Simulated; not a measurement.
# SiC− (quartet): one geometry, many settings

Aim: run SiC− (quartet) at one geometry under a spread of methods and options, and see what each costs and gives.

The runs use an electronic-structure code, Gaussian basis; the settings change from run to run.

17 further runs of the same task are left out: 6 that didn't finish, 11 set aside as unsound or not needed.

### Step 1. What is computed

The geometry is a PBE0/def2-TZVPD stationary point (not a proven minimum) of the parent state, kept for this charge and spin.

2 atoms, charge -1, spin multiplicity 4.

Atoms are counted from 1 here; the program's logs count them from 0.

Bond lengths: Si1–C2 1.666 Å.

### Step 2. MRCISD+Q(relaxed)(3,7)/def2-SVP

File in.yaml:

```yaml
crystal:
  periodic: [false, false, false]
  atoms:
    - {symbol: Si, position_ang: [0.000000, 0.000000, 0.000000]}
    - {symbol: C, position_ang: [0.000000, 0.000000, 1.665900]}
basis:
  gaussian: {orbitals: def2-SVP, point_charges: [{charge: 0.50, position_ang: [4.503, 0.512, -0.144]}]}
total_charge: -1
magnetization: {spin_polarized: false, initial_magnetization: 3}
correlation: {method: fic_mrcisd_q_relaxed, electrons: valence, active_space: {window: {electrons: 3, orbitals: 7}, states: [{multiplicity: 4, weights: [0.5, 1]}]}}
accuracy: high
```

On the command line:

```sh
dft run in.yaml --threads 1 --pin off --events-out ev --progress --plain --max-ram 2393MiB
```

Output (excerpt; [...] marks lines left out):

```text
Functional definition: HF
  name "HF"
  cite "Fock, Z. Phys. 61, 126 (1930) doi:10.1007/BF01340294"
  parent pbe
[...]
551 factors; integrals over basis functions are off by at most 3.9e-9 eV
[...]
mean field -8884.45677050 eV, -326.4977642147 hartree, gradient 1.9e-8 eV, S^2 3.750000; 16 other end points of the search recorded, 0 dependent functions left out
reference -8884.45677050 eV, -326.4977642147 hartree; 12, 9 occupied and 20, 23 virtual orbitals, 551 factors
state -8884.47432767 eV, -326.4984094288 hartree
state -8884.17644691 eV, -326.4874625128 hartree
contracted CI cycle   1: correlation 0.00000000 eV, 0.0000000000 hartree, residual 1.62e1 eV
contracted CI cycle   2: correlation -4.40535775 eV, -0.1618939113 hartree, residual 3.44e0 eV
contracted CI cycle   3: correlation -4.68027653 eV, -0.1719969901 hartree, residual 1.36e0 eV
contracted CI cycle   4: correlation -4.73317291 eV, -0.1739408960 hartree, residual 6.46e-1 eV
contracted CI cycle   5: correlation -4.74461547 eV, -0.1743614026 hartree, residual 3.07e-1 eV
contracted CI cycle   6: correlation -4.74740881 eV, -0.1744640558 hartree, residual 1.55e-1 eV
contracted CI cycle   7: correlation -4.74804479 eV, -0.1744874276 hartree, residual 7.67e-2 eV
contracted CI cycle   8: correlation -4.74820858 eV, -0.1744934468 hartree, residual 3.59e-2 eV
contracted CI cycle   9: correlation -4.74824197 eV, -0.1744946738 hartree, residual 1.51e-2 eV
[...]
contracted CI cycle   7: correlation -4.53749477 eV, -0.1667498573 hartree, residual 6.95e-2 eV
contracted CI cycle   8: correlation -4.53760569 eV, -0.1667539333 hartree, residual 2.94e-2 eV
contracted CI cycle   9: correlation -4.53762606 eV, -0.1667546819 hartree, residual 1.11e-2 eV
contracted CI cycle  10: correlation -4.53762945 eV, -0.1667548065 hartree, residual 5.13e-3 eV
contracted CI cycle  11: correlation -4.53763020 eV, -0.1667548342 hartree, residual 2.49e-3 eV
contracted CI cycle  12: correlation -4.53763037 eV, -0.1667548404 hartree, residual 1.25e-3 eV
contracted CI cycle  13: correlation -4.53763041 eV, -0.1667548419 hartree, residual 6.23e-4 eV
contracted CI cycle  14: correlation -4.53763042 eV, -0.1667548423 hartree, residual 2.88e-4 eV
contracted CI cycle  15: correlation -4.53763042 eV, -0.1667548423 hartree, residual 1.22e-4 eV
contracted CI cycle  16: correlation -4.53763042 eV, -0.1667548424 hartree, residual 5.17e-5 eV
contracted CI cycle  17: correlation -4.53763042 eV, -0.1667548424 hartree, residual 2.71e-5 eV
contracted CI cycle  18: correlation -4.53763042 eV, -0.1667548424 hartree, residual 1.63e-5 eV
contracted CI cycle  19: correlation -4.53763042 eV, -0.1667548424 hartree, residual 9.61e-6 eV
contracted CI cycle  20: correlation -4.53763042 eV, -0.1667548424 hartree, residual 4.62e-6 eV
contracted CI cycle  21: correlation -4.53763042 eV, -0.1667548424 hartree, residual 1.84e-6 eV
contracted CI cycle  22: correlation -4.53763042 eV, -0.1667548424 hartree, residual 6.30e-7 eV
state -8884.17644691 eV, -326.4874625128 hartree; corrected -8889.26234680 eV, -326.6743658865 hartree
Total energy: -8889.46970375 eV, -326.6819861138 hartree
```

Wall time 8 s (1 thread of AMD EPYC 7R43, shared host).

From the report: 35 determinants; active occupations (of the averaged states) 1.00, 0.99, 0.66, 0.34, 0.00, 0.00, 0.00.

### Step 3. CCSD(T) on UHF/STO-3G

File in.yaml:

```yaml
crystal:
  periodic: [false, false, false]
  atoms:
    - {symbol: Si, position_ang: [0.000000, 0.000000, 0.000000]}
    - {symbol: C, position_ang: [0.000000, 0.000000, 1.665900]}
basis:
  gaussian: {orbitals: STO-3G}
total_charge: -1
magnetization: {spin_polarized: true, initial_magnetization: 3}
correlation: {method: ccsd_t, electrons: outside_noble_gas, diis_vectors: 12}
```

Launched as before.

Output (excerpt; [...] marks lines left out):

```text
Functional definition: HF
  name "HF"
  cite "Fock, Z. Phys. 61, 126 (1930) doi:10.1007/BF01340294"
  parent pbe
[...]
157 factors; integrals over basis functions are off by at most 3.1e-5 eV
[...]
mean field -8775.85055962 eV, -322.5065595808 hartree, gradient 9.4e-6 eV, S^2 4.247225; 14 other end points of the search recorded, 0 dependent functions left out
determinant -8775.85055962 eV, -322.5065595808 hartree, with singles and doubles -8777.83458134 eV, -322.5794710343 hartree
determinant -8774.90258799 eV, -322.4717222660 hartree, with singles and doubles -8776.20465806 eV, -322.5195724586 hartree
determinant -8774.74483052 eV, -322.4659247859 hartree, with singles and doubles -8776.56715073 eV, -322.5328938186 hartree
determinant -8774.59679395 eV, -322.4604845425 hartree, with singles and doubles -8776.45865504 eV, -322.5289066754 hartree
determinant -8772.41767317 eV, -322.3804033308 hartree, with singles and doubles -8773.22462134 eV, -322.4100581292 hartree
6 core orbitals not correlated: weight in the atoms' cores, before any rotation towards them, 1.000 or more for the frozen orbitals, at most 0.000 for the correlated occupied ones
reference -8775.85055962 eV, -322.5065595808 hartree; 6, 3 occupied and 2, 5 virtual orbitals, 157 factors
second order -0.81284033 eV of doubles, -0.00000000 eV of singles
cycle   1  -1.99857021 eV  change   -1.5e-2 eV  update   2.1e-2
[...]
cycle  16  -2.23999615 eV  change    6.8e-6 eV  update   1.1e-6
perturbative correction -0.20117154 eV, -0.0073929178 hartree
WARN: these amplitudes may be one of several solutions (largest doubles amplitude 0.71, level shift 0.00 eV)
Total energy: -8778.29172731 eV, -322.5962708389 hartree
```

It took 1.4 s on 1 thread of AMD EPYC 7R43, shared host.

From the report: ⟨S²⟩ of the determinant 4.247 (pure quartet: 3.75); correlation -2.4412 eV; T1 0.084; largest double amplitude 0.71. The report flags that the cluster equations may have other roots.

### Step 4. HF/6-31G

File in.yaml:

```yaml
crystal:
  periodic: [false, false, false]
  atoms:
    - {symbol: Si, position_ang: [0.000000, 0.000000, 0.000000]}
    - {symbol: C, position_ang: [0.000000, 0.000000, 1.665900]}
basis:
  gaussian: {orbitals: 6-31G}
total_charge: -1
magnetization: {spin_polarized: true, initial_magnetization: 3}
hamiltonian: {xc: hf}
output: {orbitals: {seedname: orbitals}}
```

Same command.

Output:

```text
Functional definition: HF
  name "HF"
  cite "Fock, Z. Phys. 61, 126 (1930) doi:10.1007/BF01340294"
  parent pbe
  exchange = exact_x
  correlation = 0
267 factors; integrals over basis functions are off by at most 8.9e-5 eV
mean field evaluation 1: about -8883.0032 eV, gradient 1.1e1 eV
mean field evaluation 2: about -8883.0058 eV, gradient 1.1e1 eV
mean field evaluation 4: about -8884.3169 eV, gradient 2.3e0 eV
mean field evaluation 8: about -8884.6226 eV, gradient 2.0e-1 eV
mean field evaluation 16: about -8885.2289 eV, gradient 8.9e-1 eV
mean field evaluation 32: about -8884.7446 eV, gradient 1.6e0 eV
mean field evaluation 64: about -8884.2542 eV, gradient 1.1e-1 eV
mean field evaluation 96: about -8884.3243 eV, gradient 1.4e-1 eV
mean field evaluation 128: about -8885.3705 eV, gradient 1.3e-5 eV
mean field -8885.37054641 eV, -326.5313448602 hartree, gradient 1.2e-5 eV, S^2 4.174250; 3 other end points of the search recorded, 0 dependent functions left out
reference -8885.37054641 eV, -326.5313448602 hartree; 12, 9 occupied and 10, 13 virtual orbitals, 267 factors
Total energy: -8885.37054641 eV, -326.5313448602 hartree
```

Wall time 0.4 s (1 thread of AMD EPYC 7R43, shared host).

From the report: ⟨S²⟩ of the determinant 4.174 (pure quartet: 3.75).

### Step 5. CCSDT/def2-SVP

File in.yaml:

```yaml
crystal:
  periodic: [false, false, false]
  atoms:
    - {symbol: Si, position_ang: [0.000000, 0.000000, 0.000000]}
    - {symbol: C, position_ang: [0.000000, 0.000000, 1.665900]}
basis:
  gaussian: {orbitals: def2-SVP}
total_charge: -1
magnetization: {spin_polarized: true, initial_magnetization: 3}
hamiltonian: {xc: {name: PBE0}}
correlation: {method: ccsdt, electrons: outside_noble_gas}
```

Same command.

Output (excerpt; [...] marks lines left out):

```text
Functional definition: PBE0
  name "PBE0"
  cite "Adamo & Barone, J. Chem. Phys. 110, 6158 (1999) doi:10.1063/1.478522"
  cite "Perdew, Burke & Ernzerhof, Phys. Rev. Lett. 77, 3865 (1996) doi:10.1103/PhysRevLett.77.3865"
  parent pbe
[...]
505 factors; integrals over basis functions are off by at most 1.9e-7 eV
[...]
mean field -8899.59862667 eV, -327.0542171655 hartree, gradient 1.3e-6 eV, S^2 3.776811; 4 other end points of the search recorded, 0 dependent functions left out
6 core orbitals not correlated: weight in the atoms' cores, before any rotation towards them, 1.000 or more for the frozen orbitals, at most 0.000 for the correlated occupied ones
reference -8882.79696257 eV, -326.4367673986 hartree; 6, 3 occupied and 20, 23 virtual orbitals, 505 factors
second order -4.53141789 eV of doubles, -0.14408430 eV of singles
cycle   1  -4.88456722 eV  change   -2.1e-1 eV  update   9.2e-2
[...]
cycle  31  -5.75707011 eV  change    6.7e-8 eV  update   9.2e-8
WARN: these amplitudes may be one of several solutions (largest doubles amplitude 0.78, level shift 0.00 eV)
Total energy: -8888.55403268 eV, -326.6483358227 hartree
```

Run time: 6 s. Hardware: 1 thread of AMD EPYC 7R43, shared host.

From the report: ⟨S²⟩ of the determinant 3.777 (pure quartet: 3.75); correlation -5.7571 eV; T1 0.011; largest double amplitude 0.78. The orbitals are Kohn-Sham ones, so correlation energy and T1 don't compare with those on Hartree-Fock orbitals. The report flags that the cluster equations may have other roots.

### Step 6. MP2 on UHF/6-31G

File in.yaml:

```yaml
crystal:
  periodic: [false, false, false]
  atoms:
    - {symbol: Si, position_ang: [0.000000, 0.000000, 0.000000]}
    - {symbol: C, position_ang: [0.000000, 0.000000, 1.665900]}
basis:
  gaussian: {orbitals: 6-31G}
total_charge: -1
magnetization: {spin_polarized: true, initial_magnetization: 3}
correlation: {method: mp2, electrons: all}
output: {forces: true}
```

Launched as before.

Output (excerpt; [...] marks lines left out):

```text
Functional definition: HF
  name "HF"
  cite "Fock, Z. Phys. 61, 126 (1930) doi:10.1007/BF01340294"
  parent pbe
[...]
267 factors; integrals over basis functions are off by at most 8.9e-5 eV
[...]
mean field -8885.37054641 eV, -326.5313448602 hartree, gradient 1.2e-6 eV, S^2 4.174250; 14 other end points of the search recorded, 0 dependent functions left out
reference -8885.37054641 eV, -326.5313448602 hartree; 12, 9 occupied and 10, 13 virtual orbitals, 267 factors
second order -1.99525685 eV of doubles, -0.00000000 eV of singles
[...]
Total energy: -8887.36580326 eV, -326.6046691969 hartree
Atom 0 at     0.000000     0.000000     0.000000 Å, force    -0.000000    -0.000000    -6.419489 eV/Å
Atom 1 at     0.000000     0.000000     1.665900 Å, force     0.000000     0.000000     6.419489 eV/Å
Dipole moment:    -0.000000     0.000000     0.172857 e Å
```

Wall time 0.88 s (1 thread of AMD EPYC 7R43, shared host).

From the report: ⟨S²⟩ of the determinant 4.174 (pure quartet: 3.75).

### Step 7. MP2 on UHF/def2-SVPD

in.yaml, as its differences from that of step 6:

```diff
@@ -6,3 +6,3 @@
 basis:
-  gaussian: {orbitals: 6-31G}
+  gaussian: {orbitals: def2-SVPD}
 total_charge: -1
@@ -10,2 +10,4 @@
 correlation: {method: mp2, electrons: all}
+accuracy: high
+scf: {lower_state_search: off}
 output: {forces: true}
```

Launched as before.

Output (excerpt; [...] marks lines left out):

```text
Functional definition: HF
  name "HF"
  cite "Fock, Z. Phys. 61, 126 (1930) doi:10.1007/BF01340294"
  parent pbe
[...]
763 factors; integrals over basis functions are off by at most 3.6e-9 eV
[...]
mean field -8883.55225935 eV, -326.4645240433 hartree, gradient 3.5e-8 eV, S^2 4.109935; 1 other end points of the search recorded, 0 dependent functions left out
reference -8883.55225935 eV, -326.4645240433 hartree; 12, 9 occupied and 32, 35 virtual orbitals, 763 factors
second order -4.31767025 eV of doubles, -0.00000000 eV of singles
[...]
Total energy: -8887.86992961 eV, -326.6231954984 hartree
Atom 0 at     0.000000     0.000000     0.000000 Å, force     0.000000     0.000000    -3.998759 eV/Å
Atom 1 at     0.000000     0.000000     1.665900 Å, force    -0.000000    -0.000000     3.998759 eV/Å
Dipole moment:     0.000000     0.000000    -0.096107 e Å
Checks for a lower state left out: starts, cluster_reference, orbital_swaps, neighbouring_geometries, increment
```

It took 2 s on 1 thread of AMD EPYC 7R43, shared host.

From the report: ⟨S²⟩ of the determinant 4.110 (pure quartet: 3.75).

### Step 8. MP2 on ROHF/6-31G

File in.yaml:

```yaml
crystal:
  periodic: [false, false, false]
  atoms:
    - {symbol: Si, position_ang: [0.000000, 0.000000, 0.000000]}
    - {symbol: C, position_ang: [0.000000, 0.000000, 1.665900]}
basis:
  gaussian: {orbitals: 6-31G}
total_charge: -1
magnetization: {spin_polarized: false, initial_magnetization: 3}
correlation: {method: mp2, electrons: all}
```

Same command.

Output (excerpt; [...] marks lines left out):

```text
Functional definition: HF
  name "HF"
  cite "Fock, Z. Phys. 61, 126 (1930) doi:10.1007/BF01340294"
  parent pbe
[...]
267 factors; integrals over basis functions are off by at most 8.9e-5 eV
[...]
mean field -8884.94396860 eV, -326.5156684147 hartree, gradient 3.2e-6 eV, S^2 3.750000; 15 other end points of the search recorded, 0 dependent functions left out
[...]
reference -8884.94396860 eV, -326.5156684147 hartree; 12, 9 occupied and 10, 13 virtual orbitals, 267 factors
second order -2.58332565 eV of doubles, -0.04353859 eV of singles
Total energy: -8887.57083284 eV, -326.6122038951 hartree
```

Wall time 0.94 s (1 thread of AMD EPYC 7R43, shared host).

### Step 9. MP2 on ROHF/6-31++G**

in.yaml, as its differences from that of step 8:

```diff
@@ -6,3 +6,3 @@
 basis:
-  gaussian: {orbitals: 6-31G}
+  gaussian: {orbitals: "6-31++G**"}
 total_charge: -1
```

The command is unchanged.

Output (excerpt; [...] marks lines left out):

```text
Functional definition: HF
  name "HF"
  cite "Fock, Z. Phys. 61, 126 (1930) doi:10.1007/BF01340294"
  parent pbe
[...]
360 factors; integrals over basis functions are off by at most 7.0e-4 eV
[...]
mean field -8886.42644445 eV, -326.5701483973 hartree, gradient 2.6e-6 eV, S^2 3.750000; 20 other end points of the search recorded, 0 dependent functions left out
[...]
reference -8886.42644445 eV, -326.5701483973 hartree; 12, 9 occupied and 30, 33 virtual orbitals, 360 factors
second order -4.72052366 eV of doubles, -0.09956317 eV of singles
Total energy: -8891.24653128 eV, -326.7472833210 hartree
```

Run time: 3.2 s. Hardware: 1 thread of AMD EPYC 7R43, shared host.

### Step 10. CCSD(T)/aug-cc-pVDZ

File in.yaml:

```yaml
crystal:
  periodic: [false, false, false]
  atoms:
    - {symbol: Si, position_ang: [0.000000, 0.000000, 0.000000]}
    - {symbol: C, position_ang: [0.000000, 0.000000, 1.665900]}
basis:
  gaussian: {orbitals: aug-cc-pVDZ}
total_charge: -1
magnetization: {spin_polarized: false, initial_magnetization: 3}
hamiltonian: {xc: {name: B3LYP}}
correlation: {method: ccsd_t, electrons: outside_noble_gas}
output: {forces: true}
```

Launched as before.

Output (excerpt; [...] marks lines left out):

```text
Functional definition: B3LYP
  name "B3LYP"
  cite "Stephens, Devlin, Chabalowski & Frisch, J. Phys. Chem. 98, 11623 (1994) doi:10.1021/j100096a001"
  cite "Becke, Phys. Rev. A 38, 3098 (1988) doi:10.1103/PhysRevA.38.3098"
  cite "Lee, Yang & Parr, Phys. Rev. B 37, 785 (1988) doi:10.1103/PhysRevB.37.785"
  cite "Vosko, Wilk & Nusair, Can. J. Phys. 58, 1200 (1980) doi:10.1139/p80-159"
[...]
520 factors; integrals over basis functions are off by at most 6.7e-4 eV
[...]
mean field -8908.79725387 eV, -327.3922604802 hartree, gradient 5.1e-6 eV, S^2 3.750000; 14 other end points of the search recorded, 0 dependent functions left out
[...]
6 core orbitals not correlated: weight in the atoms' cores, before any rotation towards them, 1.000 or more for the frozen orbitals, at most 0.000 for the correlated occupied ones
reference -8886.54078323 eV, -326.5743502699 hartree; 6, 3 occupied and 38, 41 virtual orbitals, 520 factors
second order -5.27945543 eV of doubles, -0.31603966 eV of singles
cycle   1  -5.66772924 eV  change   -7.4e-2 eV  update   9.5e-2
[...]
cycle  22  -6.01566876 eV  change    5.2e-8 eV  update   1.8e-7
perturbative correction -0.37282611 eV, -0.0137011067 hartree
[...]
Total energy: -8892.92927810 eV, -326.8091231261 hartree
Atom 0 at     0.000000     0.000000     0.000000 Å, force    -0.000000    -0.000000    -5.516546 eV/Å
Atom 1 at     0.000000     0.000000     1.665900 Å, force    -0.000000    -0.000000     5.516546 eV/Å
Dipole moment:     0.000000    -0.000000     0.160550 e Å
```

Wall time 23 s (1 thread of AMD EPYC 7R43, shared host).

From the report: correlation -6.3885 eV; T1 0.031; largest double amplitude 0.08. The orbitals are Kohn-Sham ones, so correlation energy and T1 don't compare with those on Hartree-Fock orbitals.

### Step 11. The runs in one table

 † marks a result that the program doubts.

```tsv
level	correlated	functions	energy (eV)	time
MRCISD+Q(relaxed)(3,7)/def2-SVP (mean of several states, beside a point charge)	valence	32	-8889.4697	8 s
CCSD(T) on UHF/STO-3G †	outside noble gas	14	-8778.2917	1.4 s
HF/6-31G		22	-8885.3705	0.4 s
CCSDT/def2-SVP (on PBE0 orbitals) †	outside noble gas	32	-8888.5540	6 s
MP2 on UHF/6-31G	all	22	-8887.3658	0.88 s
MP2 on UHF/def2-SVPD	all	44	-8887.8699	2 s
MP2 on ROHF/6-31G	all	22	-8887.5708	0.94 s
MP2 on ROHF/6-31++G**	all	42	-8891.2465	3.2 s
CCSD(T)/aug-cc-pVDZ (on B3LYP orbitals)	outside noble gas	50	-8892.9293	23 s
```

### Step 12. Summary of results

```
quantity                                          value
    runs                                              9
quickest                                HF/6-31G, 0.4 s
 slowest  CCSD(T)/aug-cc-pVDZ (on B3LYP orbitals), 23 s
```

In words: Total energies in different bases, with other cores or another treatment of relativity can't be set against each other. CCSD(T)/aug-cc-pVDZ (on B3LYP orbitals) took 58 times as long as HF/6-31G; the jobs differ in more than the method.
